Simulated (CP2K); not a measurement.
# C2H6S (SMILES CSC): PBE/cc-pVDZ

Aim: the vertical singlet–triplet gap of C2H6S at PBE/cc-pVDZ, from 2 runs. 

The results are computed with CP2K 2026.2.

**The experiment to reproduce.**

From NIST CCCBDB, for the gas: dipole moment 1.5 D.

The runs below are set against these values where they give the same quantity.

### 1 The system as given

C2H6S has 9 atoms, charge 0, and is taken as a singlet. SMILES: `CSC`. Geometry: relaxed at PBE0-D4/def2-TZVP.

Bond lengths: C1–S2 1.795 Å, S2–C3 1.795 Å, C1–H4 1.092 Å, C1–H5 1.090 Å, C1–H6 1.092 Å, C3–H7 1.092 Å, C3–H8 1.090 Å, C3–H9 1.092 Å. Some angles: C1–S2–C3 99.4°, S2–C1–H4 111.2°, S2–C1–H5 107.2°, S2–C1–H6 111.2°, S2–C3–H7 111.2°, S2–C3–H8 107.2°, S2–C3–H9 111.2°, H4–C1–H5 108.7°, H4–C1–H6 109.7°, H5–C1–H6 108.7°.

### 2 The energy at PBE/cc-pVDZ

Input file molecule.xyz:

```xyz
9

C     -0.474900     1.046900    -0.732500
S      0.826500    -0.185400    -0.836000
C      0.522600    -1.063400     0.700100
H     -1.461300     0.579200    -0.706700
H     -0.404700     1.666000    -1.627400
H     -0.347400     1.684100     0.145100
H     -0.474300    -1.508800     0.710500
H      1.262800    -1.861300     0.767400
H      0.639300    -0.403800     1.562500
```

Input file gas.inp:

```
&GLOBAL
 PROJECT gas
 RUN_TYPE ENERGY
 PRINT_LEVEL MEDIUM
&END GLOBAL

&FORCE_EVAL
 METHOD QS
 &DFT
  BASIS_SET_FILE_NAME ./cc_pvdz.basis
  POTENTIAL_FILE_NAME POTENTIAL
  &QS
   METHOD GAPW
   EPS_DEFAULT 1.0E-10
  &END QS
  &MGRID
   CUTOFF 280
   REL_CUTOFF 50
   NGRIDS 4
  &END MGRID
  &POISSON
   PERIODIC NONE
   POISSON_SOLVER MULTIPOLE
  &END POISSON
  &SCF
   SCF_GUESS ATOMIC
   EPS_SCF 1.0E-07
   MAX_SCF 150
   ADDED_MOS 10
   &DIAGONALIZATION
    ALGORITHM STANDARD
   &END DIAGONALIZATION
   &MIXING
    METHOD PULAY_MIXING
    ALPHA 0.4
    NBUFFER 4
   &END MIXING
  &END SCF
  &XC
   &XC_FUNCTIONAL
    &GGA_X_PBE
    &END GGA_X_PBE
    &GGA_C_PBE
    &END GGA_C_PBE
   &END XC_FUNCTIONAL
  &END XC
  &PRINT
   &MOMENTS
    PERIODIC F
    REFERENCE COM
    MAX_MOMENT 1
   &END MOMENTS
   &MO ON
    ENERGIES T
    OCCUPATION_NUMBERS T
    NDIGITS 6
    &EACH
     QS_SCF 0
    &END EACH
    ADD_LAST NUMERIC
   &END MO
   &LOWDIN ON
   &END LOWDIN
   &HIRSHFELD OFF
   &END HIRSHFELD
  &END PRINT
 &END DFT
 &SUBSYS
  &CELL
   ABC 9.7 10.5 10.2
   PERIODIC NONE
  &END CELL
  &TOPOLOGY
   COORD_FILE_NAME molecule.xyz
   COORD_FILE_FORMAT XYZ
   &CENTER_COORDINATES
   &END CENTER_COORDINATES
  &END TOPOLOGY
  &KIND C
   BASIS_SET cc-pVDZ
   POTENTIAL ALL
   LEBEDEV_GRID 194
   RADIAL_GRID 100
  &END KIND
  &KIND S
   BASIS_SET cc-pVDZ
   POTENTIAL ALL
   LEBEDEV_GRID 194
   RADIAL_GRID 100
  &END KIND
  &KIND H
   BASIS_SET cc-pVDZ
   POTENTIAL ALL
   LEBEDEV_GRID 194
   RADIAL_GRID 100
  &END KIND
 &END SUBSYS
&END FORCE_EVAL
```

Run with:

```bash
$ OMP_NUM_THREADS=1 cp2k.psmp gas.inp > gas.out
```

What it wrote:

```text
CP2K| version string:                                       CP2K version 2026.2
[...]
 GLOBAL| Method name                                                        CP2K
[...]
 GLOBAL| Run type                                                         ENERGY
[...]
 DFT| Spin restricted Kohn-Sham (RKS) calculation                            RKS
 DFT| Multiplicity                                                             1
[...]
 DFT| Charge                                                                   0
[...]
 FUNCTIONAL| GGA_X_PBE:
[...]
 FUNCTIONAL| GGA_C_PBE:
[...]
 QS| Method:                                                                GAPW
[...]
 QS| Density cutoff [a.u.]:                                                140.0
[...]
 QS| Relative density cutoff [a.u.]:                                        25.0
[...]
                             - Atoms:                                          9
[...]
                             - Spherical basis functions:                     76
[...]
 Number of electrons:                                                         34
[...]
     1 NoMix/Diag. 0.40E+00    0.8     0.92865203      -478.0157533594 -4.78E+02
[...]
    25 Pulay/Diag. 0.40E+00    0.9     0.00000005      -477.7178519560 -3.82E-09
  *** SCF run converged in    25 steps ***
[...]
  Overlap energy of the core charge distribution:               0.00000510083496
  Self energy of the core charge distribution:               -238.63182912015878
  Core Hamiltonian energy:                                   -239.90138789002393
  Hartree energy:                                              72.63793753197658
  Exchange-correlation energy:                                -10.98008219143070
[...]
                     Mulliken Population Analysis
 #  Atom  Element  Kind  Atomic population                           Net charge
       1     C        1          6.139835                             -0.139835
       2     S        2         16.086922                             -0.086922
       3     C        1          6.139792                             -0.139792
       4     H        3          0.938887                              0.061113
       5     H        3          0.937407                              0.062593
       6     H        3          0.940212                              0.059788
       7     H        3          0.939792                              0.060208
       8     H        3          0.937563                              0.062437
       9     H        3          0.939589                              0.060411
 # Total charge                             34.000000                  0.000000
[...]
  Dipole moment [Debye]
    X= -0.1041216E+01 Y=  0.2287779E+00 Z=  0.1055883E+01  Total=      1.5004529
 ENERGY| Total FORCE_EVAL ( QS ) energy [hartree]           -477.717851956043091
[...]
```

Wall time 22 s (1 thread of Arm Neoverse V2, shared host); peak memory 0.76 GiB.

### 3 The triplet, same level

Input file run.inp:

```
&FORCE_EVAL
    METHOD QS
    &DFT
        BASIS_SET_FILE_NAME ./cc_pvdz.basis
        POTENTIAL_FILE_NAME POTENTIAL
        MULTIPLICITY 3
        UKS T
        &QS
            METHOD GAPW
            EPS_DEFAULT 1.0E-10
        &END QS
        &MGRID
            CUTOFF 280
            REL_CUTOFF 50
            NGRIDS 4
        &END MGRID
        &POISSON
            PERIODIC NONE
            POISSON_SOLVER MULTIPOLE
        &END POISSON
        &SCF
            SCF_GUESS ATOMIC
            EPS_SCF 1.0E-06
            MAX_SCF 40
            &OT
                MINIMIZER DIIS
                PRECONDITIONER FULL_ALL
            &END OT
            &OUTER_SCF
                EPS_SCF 1.0E-06
                MAX_SCF 8
            &END OUTER_SCF
        &END SCF
        &XC
            &XC_FUNCTIONAL
                &GGA_X_PBE
                &END GGA_X_PBE
                &GGA_C_PBE
                &END GGA_C_PBE
            &END XC_FUNCTIONAL
        &END XC
        &PRINT
            &MOMENTS
                PERIODIC F
                REFERENCE COM
                MAX_MOMENT 1
            &END MOMENTS
            &MO_CUBES
                NLUMO 1
                NHOMO -1
                WRITE_CUBE F
            &END MO_CUBES
            &LOWDIN ON
            &END LOWDIN
            &HIRSHFELD OFF
            &END HIRSHFELD
        &END PRINT
    &END DFT
    &SUBSYS
        &CELL
            ABC 9.7 10.5 10.2
            PERIODIC NONE
        &END CELL
        &COORD
            C     -0.474900     1.046900    -0.732500
            S      0.826500    -0.185400    -0.836000
            C      0.522600    -1.063400     0.700100
            H     -1.461300     0.579200    -0.706700
            H     -0.404700     1.666000    -1.627400
            H     -0.347400     1.684100     0.145100
            H     -0.474300    -1.508800     0.710500
            H      1.262800    -1.861300     0.767400
            H      0.639300    -0.403800     1.562500
        &END COORD
        &TOPOLOGY
            &CENTER_COORDINATES
            &END CENTER_COORDINATES
        &END TOPOLOGY
        &KIND C
            BASIS_SET cc-pVDZ
            POTENTIAL ALL
            LEBEDEV_GRID 194
            RADIAL_GRID 100
        &END KIND
        &KIND S
            BASIS_SET cc-pVDZ
            POTENTIAL ALL
            LEBEDEV_GRID 194
            RADIAL_GRID 100
        &END KIND
        &KIND H
            BASIS_SET cc-pVDZ
            POTENTIAL ALL
            LEBEDEV_GRID 194
            RADIAL_GRID 100
        &END KIND
    &END SUBSYS
&END FORCE_EVAL

&GLOBAL
    PROJECT run
    RUN_TYPE ENERGY
    PRINT_LEVEL MEDIUM
&END GLOBAL
```

Run with:

```bash
$ OMP_NUM_THREADS=1 cp2k.psmp run.inp > run.out
```

What it wrote:

```text
CP2K| version string:                                       CP2K version 2026.2
[...]
 GLOBAL| Method name                                                        CP2K
[...]
 GLOBAL| Run type                                                         ENERGY
[...]
 DFT| Spin unrestricted (spin-polarized) Kohn-Sham calculation               UKS
 DFT| Multiplicity                                                             3
[...]
 DFT| Charge                                                                   0
[...]
 FUNCTIONAL| GGA_X_PBE:
[...]
 FUNCTIONAL| GGA_C_PBE:
[...]
 QS| Method:                                                                GAPW
[...]
 QS| Density cutoff [a.u.]:                                                140.0
[...]
 QS| Relative density cutoff [a.u.]:                                        25.0
[...]
                             - Atoms:                                          9
[...]
                             - Spherical basis functions:                     76
[...]
 Number of electrons:                                                         18
[...]
     1 OT DIIS     0.15E+00    1.4     0.23254680      -446.8877384440 -4.47E+02
[...]
     1 OT DIIS     0.15E+00    3.1     0.00000091      -477.5253829166 -2.56E-09
  *** SCF run converged in     1 steps ***
[...]
  Overlap energy of the core charge distribution:               0.00000510083496
  Self energy of the core charge distribution:               -238.63182912015878
  Core Hamiltonian energy:                                   -239.73573075628201
  Hartree energy:                                              72.72065061142180
  Exchange-correlation energy:                                -10.97502645400641
[...]
                     Mulliken Population Analysis
 #  Atom  Element  Kind  Atomic population (alpha,beta) Net charge  Spin moment
       1     C        1         3.099030     3.026725    -0.125756     0.072305
       2     S        2         8.742976     7.237990     0.019033     1.504986
       3     C        1         3.098704     3.026815    -0.125519     0.071889
       4     H        3         0.516320     0.442908     0.040772     0.073411
       5     H        3         0.495579     0.467791     0.036629     0.027788
       6     H        3         0.517550     0.443526     0.038924     0.074023
       7     H        3         0.517254     0.443304     0.039442     0.073949
       8     H        3         0.495862     0.467876     0.036262     0.027986
       9     H        3         0.516726     0.443064     0.040210     0.073662
 # Total charge and spin       18.000000    16.000000     0.000000     2.000000
[...]
  Dipole moment [Debye]
    X= -0.7134521E+00 Y=  0.1551351E+00 Z=  0.7198808E+00  Total=      1.0253337
[...]
 HOMO - LUMO gap [eV] :    2.304992
 ENERGY| Total FORCE_EVAL ( QS ) energy [hartree]           -477.525382916595220
[...]
```

It took 2.1 min on 1 thread of Arm Neoverse V2, shared host; peak memory 0.7 GiB.

### 4 Results

Level: PBE/cc-pVDZ.

| quantity | value |
| --- | --- |
| singlet: total energy | -477.71785 Eh |
| singlet: dipole moment | 1.50 D |
| singlet: HOMO energy | -4.83 eV |
| singlet: LUMO energy | 0.56 eV |
| singlet: HOMO–LUMO gap | 5.40 eV |
| triplet: total energy | -477.52538 Eh |
| triplet: dipole moment | 1.03 D |
| triplet: HOMO energy (highest over α and β) | -0.13 eV |
| triplet: ⟨S²⟩ | 2.002 |
| vertical energy of the triplet above the singlet | 5.237 eV |

What this shows: At this shape the triplet lies 5.24 eV (121 kcal/mol) above the singlet. At PBE/cc-pVDZ: The measured dipole moment is 1.50 D (NIST CCCBDB); the computed value is within 0.01 D.
